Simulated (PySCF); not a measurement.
## Working out the ionisation energy of Cl

Cl [Ne] 3s2 3p5 (2P) → Cl⁺ [Ne] 3s2 3p4 (3P). Computed with PySCF 2.14 in dyall-av2z (13s9p2d, 50 functions), with the non-relativistic Hamiltonian (point nucleus). Frozen: [Ne]; the 16 highest virtual orbitals dropped. Energies in hartree (1 hartree = 27.21139 eV):

| part | Cl (lower) | Cl⁺ (upper) |
| --- | --- | --- |
| UHF | -459.472916 | -459.038440 |
| CCSD correlation | -0.143772 | -0.116837 |
| (T) | -0.002548 | -0.001685 |

Question: What does Hartree-Fock give?

Answer: (-459.038440) − (-459.472916) = 0.434476 hartree = 11.823 eV.

Question: What do CCSD and CCSD(T) give?

Answer: The CCSD correlation energies differ by 0.026935 hartree = 0.733 eV and the triples by 0.000863 hartree = 0.023 eV, so CCSD gives 12.556 eV and CCSD(T) 12.579 eV.

Measured between the centres of the two terms (NIST): 12.974 eV, so CCSD(T) (valence) is off by -0.395 eV.

A double-zeta basis recovers only part of the correlation energy.

What remains against the reference includes basis incompleteness, the frozen core and higher excitations.
